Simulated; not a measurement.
# BHO (singlet): from Hartree-Fock to the top rungs at distance B1–H3 = 4.049 Å, 6-31G

Aim: climb from Hartree-Fock through coupled cluster and multireference methods for BHO (singlet) at one geometry and basis, and see what each rung misses.

Method: 6-31G, core rule «outside noble gas», up to 2 orbitals frozen; program: unnamed code, Gaussian basis.

The runs, in order: UHF; CCSD(T) on RHF; CCSD(T) on UHF; BCCD(T) on RHF; CISD; CCSDT(Q) on RHF; CCSDT(Q) on UHF; CISDTQ; CCSDTQ on RHF; CASSCF and MRCISD+Q, 2 electrons in 2 orbitals; CASSCF and NEVPT2, 2 electrons in 2 orbitals; CASSCF and MRCISD+Q, 10 electrons in 9 orbitals; CASSCF and NEVPT2, 10 electrons in 9 orbitals; Full CI.

27 further runs of the same task are left out: 4 for a known fault of the program, 2 for a mislabelled method, 16 that didn't finish, 5 set aside as unsound or not needed.

### 1 The system

The geometry derives from a PBE0/def2-TZVP stationary point (not a proven minimum). One bond is set to the value named and the two fragments are kept rigid.

3 atoms, charge 0, spin multiplicity 1.

Atoms are counted from 1 here; the program's logs count them from 0.

Bond lengths: B1–O2 1.198 Å.

In the tables R marks a restricted determinant and U an unrestricted one; 'valence' is the active space of 10 electrons in 9 orbitals; 'pair' is the active space of 2 electrons in 2 orbitals; energies count from the table's Hartree-Fock row.

### 2 UHF

The input, in.yaml:

```yaml
crystal:
  periodic: [false, false, false]
  atoms:
    - {symbol: B, position_ang: [0.000000, 0.000000, -0.950346]}
    - {symbol: O, position_ang: [0.000000, 0.000000, -2.148307]}
    - {symbol: H, position_ang: [0.000000, 0.000000, 3.098654]}
basis:
  gaussian: {orbitals: 6-31G}
magnetization: {spin_polarized: true, initial_magnetization: 0}
hamiltonian: {xc: hf}
output: {orbitals: {seedname: orbitals}}
```

Launch:

```console
> dft run in.yaml --threads 1 --pin off --events-out ev --progress --plain --max-ram 2393MiB
```

Standard output:

```text
Functional definition: HF
  name "HF"
  cite "Fock, Z. Phys. 61, 126 (1930) doi:10.1007/BF01340294"
  parent pbe
  exchange = exact_x
  correlation = 0
233 factors; integrals over basis functions are off by at most 3.0e-4 eV
mean field evaluation 1: about -2707.0905 eV, gradient 3.1e1 eV
mean field evaluation 2: about -2707.0962 eV, gradient 3.1e1 eV
mean field evaluation 4: about -2710.9454 eV, gradient 1.4e1 eV
mean field evaluation 8: about -2715.0667 eV, gradient 7.1e-1 eV
mean field evaluation 16: about -2715.9598 eV, gradient 5.6e0 eV
mean field evaluation 32: about -2719.9767 eV, gradient 4.5e0 eV
mean field evaluation 64: about -2710.2943 eV, gradient 3.4e0 eV
mean field -2720.39279317 eV, -99.9725912006 hartree, gradient 1.2e-5 eV, S^2 1.086483; 2 other end points of the search recorded, 0 dependent functions left out
reference -2720.39279317 eV, -99.9725912006 hartree; 7, 7 occupied and 13, 13 virtual orbitals, 233 factors
Total energy: -2720.39279317 eV, -99.9725912006 hartree
```

Wall time 0.15 s (1 thread of Arm Neoverse V1, shared host).

From the report: ⟨S²⟩ of the determinant 1.086 (pure singlet: 0.00). The determinant is far from a pure spin state, so its energy mixes those of several spin states (harmless only where they are near-degenerate, as at dissociation).

The unrestricted solution breaks the spin symmetry, so the restricted determinant is unstable here.

### 3 CCSD(T) on RHF

in.yaml: that of step 2 with these lines changed.

```diff
@@ -8,4 +8,3 @@
   gaussian: {orbitals: 6-31G}
-magnetization: {spin_polarized: true, initial_magnetization: 0}
-hamiltonian: {xc: hf}
-output: {orbitals: {seedname: orbitals}}
+magnetization: {spin_polarized: false}
+correlation: {method: ccsd_t, electrons: outside_noble_gas}
```

The command is unchanged.

Standard output, cut to the lines that bear on the results:

```text
Functional definition: HF
  name "HF"
  cite "Fock, Z. Phys. 61, 126 (1930) doi:10.1007/BF01340294"
  parent pbe
[...]
233 factors; integrals over basis functions are off by at most 3.0e-4 eV
[...]
mean field -2715.07021256 eV, -99.7769899709 hartree, gradient 1.8e-6 eV, S^2 0.000000; 2 other end points of the search recorded, 0 dependent functions left out; unrestricted orbitals would lower it
determinant -2715.07021256 eV, -99.7769899709 hartree, with singles and doubles -2723.83855550 eV, -100.0992206305 hartree
determinant -2714.27481080 eV, -99.7477594953 hartree, with singles and doubles -2723.50935570 eV, -100.0871227611 hartree
determinant -2715.07021256 eV, -99.7769899709 hartree, with singles and doubles -2724.92074716 eV, -100.1389904407 hartree
determinant -2714.27481080 eV, -99.7477594953 hartree, with singles and doubles -2724.90922525 eV, -100.1385670182 hartree
[...]
unrestricted determinant -2720.39279317 eV, -99.9725912006 hartree, S^2 1.0865
2 core orbitals not correlated: weight in the atoms' cores, before any rotation towards them, 1.000 or more for the frozen orbitals, at most 0.000 for the correlated occupied ones
reference -2715.07021256 eV, -99.7769899709 hartree; 5, 5 occupied and 13, 13 virtual orbitals, 233 factors
second order -8.53990676 eV of doubles, -0.00000000 eV of singles
cycle   1  -6.41021283 eV  change    -1.5e0 eV  update   1.6e-1
[...]
cycle  18  -9.85053850 eV  change   -4.2e-7 eV  update   5.2e-7
perturbative correction -0.65343152 eV, -0.0240131653 hartree
WARN: the results are in doubt because among natural orbitals full CI differs from the method by +0.152 eV
Total energy: -2725.57418257 eV, -100.1630037491 hartree
In doubt: among natural orbitals full CI differs from the method by +0.152 eV
```

Wall time 0.54 s (1 thread of Arm Neoverse V1, shared host).

From the report: correlation -10.5040 eV; T1 0.049; largest double amplitude 0.91. Mind the lines of doubt at the end of the log.

### 4 CCSD(T) on UHF

in.yaml: that of step 3 with these lines changed.

```diff
@@ -8,3 +8,3 @@
   gaussian: {orbitals: 6-31G}
-magnetization: {spin_polarized: false}
+magnetization: {spin_polarized: true, initial_magnetization: 0}
 correlation: {method: ccsd_t, electrons: outside_noble_gas}
```

The command is unchanged.

Standard output, cut to the lines that bear on the results:

```text
Functional definition: HF
  name "HF"
  cite "Fock, Z. Phys. 61, 126 (1930) doi:10.1007/BF01340294"
  parent pbe
[...]
233 factors; integrals over basis functions are off by at most 3.0e-4 eV
[...]
mean field -2720.39279317 eV, -99.9725912006 hartree, gradient 3.5e-6 eV, S^2 1.086483; 7 other end points of the search recorded, 0 dependent functions left out
determinant -2720.39279317 eV, -99.9725912006 hartree, with singles and doubles -2725.11824695 eV, -100.1462484240 hartree
determinant -2717.38905202 eV, -99.8622057493 hartree, with singles and doubles -2721.22369635 eV, -100.0031263293 hartree
determinant -2715.07021256 eV, -99.7769899709 hartree, with singles and doubles -2723.83855959 eV, -100.0992207808 hartree
2 core orbitals not correlated: weight in the atoms' cores, before any rotation towards them, 1.000 or more for the frozen orbitals, at most 0.000 for the correlated occupied ones
reference -2720.39279317 eV, -99.9725912006 hartree; 5, 5 occupied and 13, 13 virtual orbitals, 233 factors
second order -4.68022340 eV of doubles, -0.00000000 eV of singles
cycle   1  -4.72648074 eV  change   -1.0e-3 eV  update   1.5e-3
[...]
cycle  13  -4.72816172 eV  change   -1.2e-6 eV  update   3.7e-6
perturbative correction -0.17175832 eV, -0.0063120018 hartree
Total energy: -2725.29271321 eV, -100.1526599406 hartree
```

Wall time 0.75 s (1 thread of Arm Neoverse V1, shared host).

From the report: ⟨S²⟩ of the determinant 1.086 (pure singlet: 0.00); correlation -4.8999 eV; T1 0.033; largest double amplitude 0.08. The determinant is far from a pure spin state, so its energy mixes those of several spin states (harmless only where they are near-degenerate, as at dissociation).

### 5 BCCD(T) on RHF

in.yaml: that of step 4 with these lines changed.

```diff
@@ -8,3 +8,3 @@
   gaussian: {orbitals: 6-31G}
-magnetization: {spin_polarized: true, initial_magnetization: 0}
-correlation: {method: ccsd_t, electrons: outside_noble_gas}
+magnetization: {spin_polarized: false}
+correlation: {method: bccd_t, electrons: outside_noble_gas}
```

The command is unchanged.

Standard output, cut to the lines that bear on the results:

```text
Functional definition: HF
  name "HF"
  cite "Fock, Z. Phys. 61, 126 (1930) doi:10.1007/BF01340294"
  parent pbe
[...]
233 factors; integrals over basis functions are off by at most 3.0e-4 eV
[...]
mean field -2715.07021256 eV, -99.7769899709 hartree, gradient 1.8e-6 eV, S^2 0.000000; 2 other end points of the search recorded, 0 dependent functions left out; unrestricted orbitals would lower it
determinant -2715.07021256 eV, -99.7769899709 hartree, with singles and doubles -2723.83855550 eV, -100.0992206305 hartree
determinant -2714.27481080 eV, -99.7477594953 hartree, with singles and doubles -2723.50935570 eV, -100.0871227611 hartree
determinant -2715.07021256 eV, -99.7769899709 hartree, with singles and doubles -2724.92074716 eV, -100.1389904407 hartree
determinant -2714.27481080 eV, -99.7477594953 hartree, with singles and doubles -2724.90922525 eV, -100.1385670182 hartree
[...]
unrestricted determinant -2720.39279317 eV, -99.9725912006 hartree, S^2 1.0865
2 core orbitals not correlated: weight in the atoms' cores, before any rotation towards them, 1.000 or more for the frozen orbitals, at most 0.000 for the correlated occupied ones
reference -2715.07021256 eV, -99.7769899709 hartree; 5, 5 occupied and 13, 13 virtual orbitals, 233 factors
second order -8.53990676 eV of doubles, -0.00000000 eV of singles
cycle   1  -9.83814372 eV  change    1.2e-2 eV  update   9.2e-2
[...]
cycle  16  -9.80245502 eV  change    5.1e-6 eV  update   4.3e-7
perturbative correction -0.66731095 eV, -0.0245232253 hartree
WARN: the results are in doubt because among natural orbitals full CI differs from the method by +0.105 eV
Total energy: -2725.53997854 eV, -100.1617467738 hartree
In doubt: among natural orbitals full CI differs from the method by +0.105 eV
```

Run time: 0.66 s. Hardware: 1 thread of Arm Neoverse V1, shared host.

From the report: correlation -10.4698 eV; largest double amplitude 0.90. The program marks this result as in doubt; its last lines say why.

### 6 CISD

in.yaml: that of step 5 with these lines changed.

```diff
@@ -8,3 +8,2 @@
   gaussian: {orbitals: 6-31G}
-magnetization: {spin_polarized: false}
-correlation: {method: bccd_t, electrons: outside_noble_gas}
+correlation: {active_space: {ras: {orbitals: [5, 0, 13], electrons: 10, max_holes: 2, max_particles: 2}, fixed_orbitals: true}}
```

Same command.

Standard output:

```text
Functional definition: HF
  name "HF"
  cite "Fock, Z. Phys. 61, 126 (1930) doi:10.1007/BF01340294"
  parent pbe
  exchange = exact_x
  correlation = 0
233 factors; integrals over basis functions are off by at most 3.0e-4 eV
mean field evaluation 1: about -2707.0905 eV, gradient 4.3e1 eV
mean field evaluation 2: about -2707.0962 eV, gradient 4.3e1 eV
mean field evaluation 4: about -2710.9454 eV, gradient 2.0e1 eV
mean field evaluation 8: about -2715.0667 eV, gradient 1.0e0 eV
mean field evaluation 16: about -2715.0702 eV, gradient 1.8e-6 eV
mean field -2715.07021256 eV, -99.7769899709 hartree, gradient 1.8e-6 eV, S^2 0.000000; 2 other end points of the search recorded, 0 dependent functions left out
reference -2715.07021256 eV, -99.7769899709 hartree; 7, 7 occupied and 13, 13 virtual orbitals, 233 factors
state -2723.00369767 eV, -100.0685401710 hartree
Total energy: -2723.00369767 eV, -100.0685401710 hartree
```

Wall time 0.48 s (1 thread of Arm Neoverse V1, shared host).

From the report: 1,764 determinants.

### 7 CCSDT(Q) on RHF

in.yaml: that of step 6 with these lines changed.

```diff
@@ -8,2 +8,3 @@
   gaussian: {orbitals: 6-31G}
-correlation: {active_space: {ras: {orbitals: [5, 0, 13], electrons: 10, max_holes: 2, max_particles: 2}, fixed_orbitals: true}}
+magnetization: {spin_polarized: false}
+correlation: {method: ccsdt_q, electrons: outside_noble_gas}
```

Same command.

Standard output, cut to the lines that bear on the results:

```text
Functional definition: HF
  name "HF"
  cite "Fock, Z. Phys. 61, 126 (1930) doi:10.1007/BF01340294"
  parent pbe
[...]
383 factors; integrals over basis functions are off by at most 1.3e-7 eV
[...]
mean field -2715.07030227 eV, -99.7769932676 hartree, gradient 1.8e-6 eV, S^2 0.000000; 2 other end points of the search recorded, 0 dependent functions left out; unrestricted orbitals would lower it
determinant -2715.07030227 eV, -99.7769932676 hartree, with singles and doubles -2723.83869783 eV, -100.0992258610 hartree
determinant -2714.27489213 eV, -99.7477624841 hartree, with singles and doubles -2723.50949483 eV, -100.0871278741 hartree
determinant -2715.07030227 eV, -99.7769932676 hartree, with singles and doubles -2724.92088912 eV, -100.1389956574 hartree
determinant -2714.27489213 eV, -99.7477624841 hartree, with singles and doubles -2724.90937151 eV, -100.1385723931 hartree
[...]
unrestricted determinant -2720.39292142 eV, -99.9725959135 hartree, S^2 1.0865
2 core orbitals not correlated: weight in the atoms' cores, before any rotation towards them, 1.000 or more for the frozen orbitals, at most 0.000 for the correlated occupied ones
reference -2715.07030227 eV, -99.7769932676 hartree; 5, 5 occupied and 13, 13 virtual orbitals, 383 factors
second order -8.54006356 eV of doubles, -0.00000000 eV of singles
cycle   1  -6.41026488 eV  change    -1.5e0 eV  update   1.7e-1
[...]
cycle  26  -10.28174468 eV  change   -2.3e-7 eV  update   3.8e-8
perturbative correction -0.00972588 eV, -0.0003574196 hartree
WARN: these amplitudes may be one of several solutions (largest doubles amplitude 0.95, level shift 11.16 eV)
Total energy: -2725.36177283 eV, -100.1551978349 hartree
```

It took 1.9 s on 1 thread of Arm Neoverse V1, shared host.

From the report: correlation -10.2915 eV; T1 0.048; largest double amplitude 0.95. The report flags that the cluster equations may have other roots.

### 8 CCSDT(Q) on UHF

in.yaml: that of step 7 with these lines changed.

```diff
@@ -8,3 +8,3 @@
   gaussian: {orbitals: 6-31G}
-magnetization: {spin_polarized: false}
+magnetization: {spin_polarized: true, initial_magnetization: 0}
 correlation: {method: ccsdt_q, electrons: outside_noble_gas}
```

Same command.

Standard output, cut to the lines that bear on the results:

```text
Functional definition: HF
  name "HF"
  cite "Fock, Z. Phys. 61, 126 (1930) doi:10.1007/BF01340294"
  parent pbe
[...]
383 factors; integrals over basis functions are off by at most 1.3e-7 eV
[...]
mean field -2720.39292142 eV, -99.9725959135 hartree, gradient 3.5e-6 eV, S^2 1.086482; 7 other end points of the search recorded, 0 dependent functions left out
determinant -2720.39292142 eV, -99.9725959135 hartree, with singles and doubles -2725.11840349 eV, -100.1462541767 hartree
determinant -2717.38915066 eV, -99.8622093742 hartree, with singles and doubles -2721.22383292 eV, -100.0031313480 hartree
determinant -2715.07030227 eV, -99.7769932676 hartree, with singles and doubles -2723.83870102 eV, -100.0992259784 hartree
2 core orbitals not correlated: weight in the atoms' cores, before any rotation towards them, 1.000 or more for the frozen orbitals, at most 0.000 for the correlated occupied ones
reference -2720.39292142 eV, -99.9725959135 hartree; 5, 5 occupied and 13, 13 virtual orbitals, 383 factors
second order -4.68028247 eV of doubles, -0.00000000 eV of singles
cycle   1  -4.33764802 eV  change    3.4e-1 eV  update   1.1e-1
[...]
cycle  27  -4.93146879 eV  change    2.5e-7 eV  update   5.8e-7
perturbative correction -0.02123069 eV, -0.0007802133 hartree
Total energy: -2725.34562090 eV, -100.1546042623 hartree
```

It took 4.1 s on 1 thread of Arm Neoverse V1, shared host.

From the report: ⟨S²⟩ of the determinant 1.086 (pure singlet: 0.00); correlation -4.9527 eV; T1 0.033; largest double amplitude 0.09. The determinant is far from a pure spin state, so its energy mixes those of several spin states (harmless only where they are near-degenerate, as at dissociation).

### 9 CISDTQ

in.yaml: that of step 8 with these lines changed.

```diff
@@ -8,3 +8,2 @@
   gaussian: {orbitals: 6-31G}
-magnetization: {spin_polarized: true, initial_magnetization: 0}
-correlation: {method: ccsdt_q, electrons: outside_noble_gas}
+correlation: {active_space: {ras: {orbitals: [5, 0, 13], electrons: 10, max_holes: 4, max_particles: 4}, fixed_orbitals: true}}
```

The command is unchanged.

Standard output:

```text
Functional definition: HF
  name "HF"
  cite "Fock, Z. Phys. 61, 126 (1930) doi:10.1007/BF01340294"
  parent pbe
  exchange = exact_x
  correlation = 0
233 factors; integrals over basis functions are off by at most 3.0e-4 eV
mean field evaluation 1: about -2707.0905 eV, gradient 4.3e1 eV
mean field evaluation 2: about -2707.0962 eV, gradient 4.3e1 eV
mean field evaluation 4: about -2710.9454 eV, gradient 2.0e1 eV
mean field evaluation 8: about -2715.0667 eV, gradient 1.0e0 eV
mean field evaluation 16: about -2715.0702 eV, gradient 1.8e-6 eV
mean field -2715.07021256 eV, -99.7769899709 hartree, gradient 1.8e-6 eV, S^2 0.000000; 2 other end points of the search recorded, 0 dependent functions left out
reference -2715.07021256 eV, -99.7769899709 hartree; 7, 7 occupied and 13, 13 virtual orbitals, 233 factors
state -2725.12225711 eV, -100.1463957947 hartree
Total energy: -2725.12225711 eV, -100.1463957947 hartree
```

Run time: 2.4 s. Hardware: 1 thread of Arm Neoverse V1, shared host.

From the report: 276,306 determinants.

### 10 CCSDTQ on RHF

in.yaml: that of step 9 with these lines changed.

```diff
@@ -8,2 +8,3 @@
   gaussian: {orbitals: 6-31G}
-correlation: {active_space: {ras: {orbitals: [5, 0, 13], electrons: 10, max_holes: 4, max_particles: 4}, fixed_orbitals: true}}
+magnetization: {spin_polarized: false}
+correlation: {method: ccsdtq, electrons: outside_noble_gas}
```

Same command.

Standard output, cut to the lines that bear on the results:

```text
Functional definition: HF
  name "HF"
  cite "Fock, Z. Phys. 61, 126 (1930) doi:10.1007/BF01340294"
  parent pbe
[...]
383 factors; integrals over basis functions are off by at most 1.3e-7 eV
[...]
mean field -2715.07030227 eV, -99.7769932676 hartree, gradient 1.8e-6 eV, S^2 0.000000; 2 other end points of the search recorded, 0 dependent functions left out; unrestricted orbitals would lower it
determinant -2715.07030227 eV, -99.7769932676 hartree, with singles and doubles -2723.83869783 eV, -100.0992258610 hartree
determinant -2714.27489213 eV, -99.7477624841 hartree, with singles and doubles -2723.50949483 eV, -100.0871278741 hartree
determinant -2715.07030227 eV, -99.7769932676 hartree, with singles and doubles -2724.92088912 eV, -100.1389956574 hartree
determinant -2714.27489213 eV, -99.7477624841 hartree, with singles and doubles -2724.90937151 eV, -100.1385723931 hartree
[...]
unrestricted determinant -2720.39292142 eV, -99.9725959135 hartree, S^2 1.0865
2 core orbitals not correlated: weight in the atoms' cores, before any rotation towards them, 1.000 or more for the frozen orbitals, at most 0.000 for the correlated occupied ones
reference -2715.07030227 eV, -99.7769932676 hartree; 5, 5 occupied and 13, 13 virtual orbitals, 383 factors
second order -8.54006356 eV of doubles, -0.00000000 eV of singles
cycle   1  -6.41026445 eV  change    -1.5e0 eV  update   1.7e-1
[...]
cycle  26  -10.27710103 eV  change   -3.7e-7 eV  update   1.0e-7
WARN: these amplitudes may be one of several solutions (largest doubles amplitude 0.95, level shift 11.16 eV)
Total energy: -2725.34740330 eV, -100.1546697646 hartree
```

Wall time 16 s (1 thread of Arm Neoverse V1, shared host).

From the report: correlation -10.2771 eV; T1 0.047; largest double amplitude 0.95. The report flags that the cluster equations may have other roots.

### 11 CASSCF and MRCISD+Q, 2 electrons in 2 orbitals

in.yaml: that of step 10 with these lines changed.

```diff
@@ -8,3 +8,2 @@
   gaussian: {orbitals: 6-31G}
-magnetization: {spin_polarized: false}
-correlation: {method: ccsdtq, electrons: outside_noble_gas}
+correlation: {method: fic_mrcisd_q, electrons: outside_noble_gas, active_space: {window: {electrons: 2, orbitals: 2}}}
```

Same command.

Standard output, cut to the lines that bear on the results:

```text
Functional definition: HF
  name "HF"
  cite "Fock, Z. Phys. 61, 126 (1930) doi:10.1007/BF01340294"
  parent pbe
[...]
233 factors; integrals over basis functions are off by at most 3.0e-4 eV
[...]
mean field -2715.07021256 eV, -99.7769899709 hartree, gradient 1.8e-6 eV, S^2 0.000000; 2 other end points of the search recorded, 0 dependent functions left out; unrestricted orbitals would lower it
reference -2715.07021256 eV, -99.7769899709 hartree; 7, 7 occupied and 13, 13 virtual orbitals, 233 factors
state -2720.25454148 eV, -99.9675105445 hartree
contracted CI cycle   1: correlation 0.00000000 eV, 0.0000000000 hartree, residual 1.98e1 eV
contracted CI cycle   2: correlation -4.26859777 eV, -0.1568680746 hartree, residual 3.52e0 eV
contracted CI cycle   3: correlation -4.53786973 eV, -0.1667636369 hartree, residual 1.53e0 eV
contracted CI cycle   4: correlation -4.57836437 eV, -0.1682517873 hartree, residual 4.53e-1 eV
contracted CI cycle   5: correlation -4.58242547 eV, -0.1684010299 hartree, residual 1.61e-1 eV
contracted CI cycle   6: correlation -4.58286008 eV, -0.1684170017 hartree, residual 5.03e-2 eV
contracted CI cycle   7: correlation -4.58293787 eV, -0.1684198603 hartree, residual 2.79e-2 eV
contracted CI cycle   8: correlation -4.58295999 eV, -0.1684206730 hartree, residual 1.13e-2 eV
contracted CI cycle   9: correlation -4.58296280 eV, -0.1684207766 hartree, residual 2.81e-3 eV
contracted CI cycle  10: correlation -4.58296294 eV, -0.1684207815 hartree, residual 9.56e-4 eV
contracted CI cycle  11: correlation -4.58296295 eV, -0.1684207821 hartree, residual 2.61e-4 eV
state -2720.25454148 eV, -99.9675105445 hartree; corrected -2725.21802430 eV, -100.1499151739 hartree
Total energy: -2725.21802430 eV, -100.1499151739 hartree
```

Wall time 0.24 s (1 thread of Arm Neoverse V1, shared host).

From the report: 4 determinants; active occupations 1.06, 0.94.

(Part 1 of 2 ends here.)
